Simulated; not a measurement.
**fcc Ag**

Calculation: PBE (plane waves, PAW).

Numerical settings: plane-wave cutoff 500 eV, 3×3×3 k mesh, Fermi–Dirac smearing 0.1 eV, cell of 256 sites, scalar-relativistic PAW data made under PBE.

Cell: relaxed at this level.

For fcc Ag, the vacancy formation energy comes out as 0.79 eV and the vacancy formation energy before relaxation is 0.83 eV.

Measured, for comparison: vacancy formation energy 1.21 ± 0.1 eV (midpoint of the printed range, monovacancy, our sources range from 1.06 to 1.21; as tabulated in Mehl and Papaconstantopoulos (1996), arXiv:mtrl-th/9602003). Computed (rounded) less measured: vacancy formation energy not scored (sources differ).

Note: energies are extrapolated to zero smearing, and mesh and cell size move such values by some hundredths of an eV or more.

The program is a code for electronic structure.
